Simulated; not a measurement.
**BiF₃: competing structures**

These are results of an electronic-structure code, DFT PBE, scalar-relativistic, plane waves, PAW, not measurements. Settings: cutoff 420 eV, Γ-centred meshes no coarser than 0.19 Å⁻¹ for metals and 0.3 Å⁻¹ for insulators (2π included), Gaussian smearing.

These are static lattice energies at zero pressure. The comparison covers the computed candidates alone. No dispersion correction is applied, so the spacing between layers, chains or molecules is poorly fixed, and with it the volume and density (BiF3 Cmm2). Spin–orbit coupling is left out. No run is spin-polarised.

```
#        started from       space group  atoms  V (Å³/atom)  ΔE (meV/atom)  gap on mesh (eV)
1       database cell     Pnma (No. 62)     16         15.0              0              4.62
2       a random cell     Cmm2 (No. 35)      4         24.8            113              3.29
3  TiAl3 (D0_22) type  I4/mmm (No. 139)      4         12.1            246              3.93
4       database cell   Fm-3m (No. 225)      4         12.1            269              4.03
5   Cu3Au (L1_2) type   Pm-3m (No. 221)      4         12.1            397              2.41
```

The lowest structure: Space group Pnma (No. 62), orthorhombic, a = 6.551 Å, b = 7.108 Å, c = 5.147 Å. Its energy against the elements is -2.419 eV/atom. Energies over the elements count from the lowest elemental structures computed at the same level (F₂ as a molecule), with no empirical corrections.

Space group Pnma (No. 62). a = 6.551 Å, b = 7.108 Å, c = 5.147 Å, α = 90.00°, β = 90.00°, γ = 90.00°
```
atom  site  symmetry       x       y       z
  Bi    4c       .m.  0.3690  0.2500  0.0234
   F    8d         1  0.1575  0.0596  0.3484
   F    4c       .m.  0.5466  0.2500  0.6514
```

The second: Space group Cmm2 (No. 35), orthorhombic, a = 4.560 Å, b = 11.647 Å, c = 3.737 Å. Bi is coordinated by 4 F at 2.19–2.28 Å and 2 F at 2.49 Å; F on Wyckoff site e (2 atoms of the primitive cell) has 1 Bi at 2.19 Å and 1 Bi at 2.49 Å (next F at 2.80 Å); around F on Wyckoff site a (1 atom of the primitive cell) lie 2 Bi at 2.28 Å.

Question: Which structure would take over first under pressure, if all were incompressible?

Answer: Number 3, I4/mmm (No. 139), has the least ΔE/ΔV: 246 meV/atom over 14.98 − 12.06 Å³/atom, about 14 GPa. This crude estimate ignores compression.

Run times: 11 of the runs behind this (inputs of 2 to 16 atoms) needed 3.8 s to 8.5 min of wall time each (median 23 s), on 1 to 4 threads of various Arm Neoverse and Intel Xeon processors (where recorded). Among them: PBE cell relaxation (8 runs, 4 to 16 atoms), 7.7 s to 8.5 min each on 1 to 4 threads; PBE relaxation (2 atoms), 25 s on one thread. Launch command of the longest: `dft run input.yaml --threads 1 --pin off --max-ram 2560MiB --backend cpu --events-out ev --progress --plain --runs-dir out`. The times give a sense of scale, and aren't a controlled comparison. Some hosts were shared, so the times are rough. The program was a development build.
